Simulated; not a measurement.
# CHMg (doublet): wave-function methods side by side at angle C1–Mg2–H3 = 108.9°, 6-31G, part 3 of 3

Gaussian basis; 6-31G, core rule «outside noble gas», up to 6 orbitals frozen.

## Step 11: CASSCF and MRCISD+Q, 3 electrons in 3 orbitals

in.yaml

```yaml
crystal:
  periodic: [false, false, false]
  atoms:
    - {symbol: C, position_ang: [0.800210, 0.000000, 1.194336]}
    - {symbol: Mg, position_ang: [-0.418967, 0.000000, -0.511736]}
    - {symbol: H, position_ang: [0.567409, 0.000000, -1.892035]}
basis:
  gaussian: {orbitals: 6-31G}
magnetization: {spin_polarized: false, initial_magnetization: 1}
correlation: {method: fic_mrcisd_q, electrons: outside_noble_gas, active_space: {window: {electrons: 3, orbitals: 3}}}
```

The run is started by

```bash
$ dft run in.yaml --threads 1 --pin off --events-out ev --progress --plain --max-ram 2393MiB
```

Standard output, cut to the lines that bear on the results:

```text
Functional definition: HF
  name "HF"
  cite "Fock, Z. Phys. 61, 126 (1930) doi:10.1007/BF01340294"
  parent pbe
[...]
291 factors; integrals over basis functions are off by at most 1.1e-4 eV
[...]
mean field -6470.52210962 eV, -237.7873016512 hartree, gradient 2.9e-6 eV, S^2 0.750000; 13 other end points of the search recorded, 0 dependent functions left out
[...]
contracted CI cycle  11: correlation -1.96457547 eV, -0.0721968167 hartree, residual 7.11e-3 eV
contracted CI cycle  12: correlation -1.96457755 eV, -0.0721968932 hartree, residual 3.86e-3 eV
contracted CI cycle  13: correlation -1.96457808 eV, -0.0721969126 hartree, residual 1.73e-3 eV
contracted CI cycle  14: correlation -1.96457819 eV, -0.0721969167 hartree, residual 8.22e-4 eV
state -6471.21773250 eV, -237.8128653204 hartree; corrected -6473.34762582 eV, -237.8911374563 hartree
Total energy: -6473.34762582 eV, -237.8911374563 hartree
```

It took 0.84 s on 1 thread of Arm Neoverse V2, shared host.

From the report: 5 determinants; active occupations 1.84, 1.00, 0.16.

## Step 12: CASSCF and NEVPT2, 3 electrons in 3 orbitals

Edit in.yaml of step 11 so:

```diff
@@ -9,2 +9,2 @@
 magnetization: {spin_polarized: false, initial_magnetization: 1}
-correlation: {method: fic_mrcisd_q, electrons: outside_noble_gas, active_space: {window: {electrons: 3, orbitals: 3}}}
+correlation: {method: sc_nevpt2, electrons: outside_noble_gas, active_space: {window: {electrons: 3, orbitals: 3}}}
```

Launched as before.

Standard output, cut to the lines that bear on the results:

```text
Functional definition: HF
  name "HF"
  cite "Fock, Z. Phys. 61, 126 (1930) doi:10.1007/BF01340294"
  parent pbe
[...]
291 factors; integrals over basis functions are off by at most 1.1e-4 eV
[...]
mean field -6470.52210962 eV, -237.7873016512 hartree, gradient 2.9e-6 eV, S^2 0.750000; 13 other end points of the search recorded, 0 dependent functions left out
reference -6470.52210962 eV, -237.7873016512 hartree; 10, 9 occupied and 14, 15 virtual orbitals, 291 factors
state -6471.21773250 eV, -237.8128653204 hartree
state -6471.21773250 eV, -237.8128653204 hartree; corrected -6472.58411347 eV, -237.8630788949 hartree
Total energy: -6472.58411347 eV, -237.8630788949 hartree
```

It took 0.66 s on 1 thread of Arm Neoverse V2, shared host.

From the report: 5 determinants; active occupations 1.84, 1.00, 0.16.

## Step 13: Full CI

Edit in.yaml of step 12 so:

```diff
@@ -9,2 +9,2 @@
 magnetization: {spin_polarized: false, initial_magnetization: 1}
-correlation: {method: sc_nevpt2, electrons: outside_noble_gas, active_space: {window: {electrons: 3, orbitals: 3}}}
+correlation: {method: fci, electrons: outside_noble_gas}
```

Same command.

Standard output, cut to the lines that bear on the results:

```text
Functional definition: HF
  name "HF"
  cite "Fock, Z. Phys. 61, 126 (1930) doi:10.1007/BF01340294"
  parent pbe
[...]
516 factors; integrals over basis functions are off by at most 9.4e-8 eV
[...]
mean field -6470.52231206 eV, -237.7873090907 hartree, gradient 2.9e-6 eV, S^2 0.750000; 13 other end points of the search recorded, 0 dependent functions left out
[...]
unrestricted determinant -6471.26856139 eV, -237.8147332477 hartree, S^2 1.6497
6 core orbitals not correlated: weight in the atoms' cores, before any rotation towards them, 1.000 or more for the frozen orbitals, at most 0.000 for the correlated occupied ones
reference -6470.52231206 eV, -237.7873090907 hartree; 4, 3 occupied and 14, 15 virtual orbitals, 516 factors
state -6473.37067698 eV, -237.8919845708 hartree
Total energy: -6473.37067698 eV, -237.8919845708 hartree
```

Run time: 29 s. Hardware: 1 thread of Arm Neoverse V2, shared host; peak memory 0.25 GiB.

From the report: 1,247,040 determinants, symmetry A''.

## Step 14: Natural occupations

Natural occupations of the FCI state about the gap (report; correlated orbitals 1 to 10): 1.953, 1.930, 1.805, 0.985, 0.155, 0.087, 0.027, 0.021, 0.016, 0.008. The count of effectively unpaired electrons, Σ n²(2 − n)², is 1.27; a single determinant of this spin has 1.

## Step 15: Misses and costs

The yardstick is full CI for this spin, exact in this basis with these frozen cores. Rows without a time are mean-field rows or come out of runs for another level: lower rungs of the coupled-cluster runs, CASSCF and MRCISD of the multireference runs, or the Hartree-Fock search.

Differences are taken before rounding.

```
       method  energy from the lowest ROHF (meV)  from FCI (meV)    time
          ROHF                               0.0         +2848.6        
          UHF                            -746.2         +2102.3        
         RMP2                           -1842.1         +1006.5        
         UMP2                           -2203.1          +645.4        
         CISD                           -2522.6          +326.0   0.7 s
        RCCSD                           -2688.8          +159.7        
        UCCSD                           -3289.8          -441.2        
     RCCSD(T)                           -2793.7           +54.8   2.2 s
     UCCSD(T)                           -3656.7          -808.2   5.5 s
      BCCD(T)                           -2782.8           +65.8   2.4 s
       RCCSDT                           -2833.6           +14.9        
       UCCSDT                           -2832.1           +16.5        
    RCCSDT(Q)                           -2845.9            +2.6   5.5 s
    UCCSDT(Q)                           -2852.2            -3.7    15 s
      RCCSDTQ                           -2848.0            +0.6    48 s
      UCCSDTQ                           -2847.4            +1.2    82 s
  CASSCF pair                            -695.6         +2152.9        
  NEVPT2 pair                           -2062.0          +786.6  0.66 s
  MRCISD pair                           -2660.2          +188.4        
MRCISD+Q pair                           -2825.5           +23.1  0.84 s
          FCI                           -2848.6               0    29 s
```

Among the levels timed on like hardware and quicker than the yardstick, those that no quicker one beats, quickest first: NEVPT2 pair (0.66 s, +786.6 meV); CISD (0.7 s, +326.0 meV); MRCISD+Q pair (0.84 s, +23.1 meV); RCCSDT(Q) (5.5 s, +2.6 meV).

The program flags UCCSD(T), UCCSDT(Q), UCCSDTQ as in doubt (see the logs), so read those rows with care; the flags are large difference, over screen.

## Step 16: Outcome

The summary covers parts 1 to 3.

```
                         quantity                                                                  value
          FCI from the ROHF energy                                                             -2.8486 eV
                    RMP2 from FCI                                                            +1006.5 meV
                    UMP2 from FCI                                                             +645.4 meV
                   RCCSD from FCI                                                             +159.7 meV
                RCCSD(T) from FCI                                                              +54.8 meV
                UCCSD(T) from FCI                                                             -808.2 meV
               RCCSDT(Q) from FCI                                                               +2.6 meV
               UCCSDT(Q) from FCI                                                               -3.7 meV
             NEVPT2 pair from FCI                                                             +786.6 meV
           MRCISD+Q pair from FCI                                                              +23.1 meV
levels within 1 kcal/mol (43 meV)  RCCSDT, UCCSDT, RCCSDT(Q), UCCSDT(Q), RCCSDTQ, UCCSDTQ, MRCISD+Q pair
                    T1 diagnostic                                                                  0.073
   effectively unpaired electrons                                                                   1.27
```

**Reading.** RCCSD(T) lands +54.8 meV from the yardstick (1.9 % of the correlation energy). CCSD(T) misses by +54.8 meV on the restricted determinant and by -808.2 meV on the unrestricted one; the two need not hold the same state or core. The occupations show static correlation (1.27 effectively unpaired electrons where one determinant has 1). Of the multireference levels listed MRCISD+Q pair comes nearest in total energy (+23.1 meV), which doesn't show that its space is the better one. These misses are within one basis, not against nature; the frozen cores of restricted and unrestricted runs differ, which can shift their rows.

Levels on UHF freeze UHF's core orbitals, full CI those of ROHF, so the U rows can settle a little off it for that reason alone.

With open shells the CI space here admits some higher excitations, so it is larger than plain CISD.

For cost: RCCSDT(Q) gets within 2.6 meV in 5.5 s, where FCI took 29 s; the quickest level in the cost chart, NEVPT2 pair, takes 0.66 s and misses by 786.6 meV.
